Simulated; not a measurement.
CuI (zinc blende, space group No. 216), LDA (plane waves, PAW), all energies at zero smearing, with the estimated change up to a 700 eV cutoff added, with one set of potentials and settings (totals compare only within such a set). Cell of 2 atoms (1 I, 1 Cu): -13911.804 eV.

```json
[
 {"element": "I", "reference phase": "Cmce, 4 atoms in the cell", "E (eV/atom)": "-7355.8618"},
 {"element": "Cu", "reference phase": "Fm-3m, 1 atoms in the cell", "E (eV/atom)": "-6555.7242"}
]
```

Formation energy per atom, worked out: (-13911.804 − 1×(-7355.8618) − 1×(-6555.7242))/2 = -0.109 eV/atom (-10 kJ per mol of atoms), at 0 K, without zero-point energy or fitted corrections.

Measured, for comparison: ΔH_f (eV/atom) -0.35 [room temperature; 298 K; as given in Amanda Wang, Ryan Kingsbury, Matthew McDermott et al., Scientific Reports (2021), doi:10.1038/s41598-021-94550-5] against -0.11. The calculation is for a static lattice.

Space group F-43m (zinc blende). The LDA relaxation kept the symmetry of its start; phonons on a q-mesh show no instability. No spin polarisation was allowed. The volume moved by -17 % from the start of the relaxation. The references are the lowest solids computed at this level, not always the standard phases. Scalar-relativistic: spin–orbit coupling is off unless named, which matters more the heavier the elements.

Potentials: the later of the program's two PAW sets.
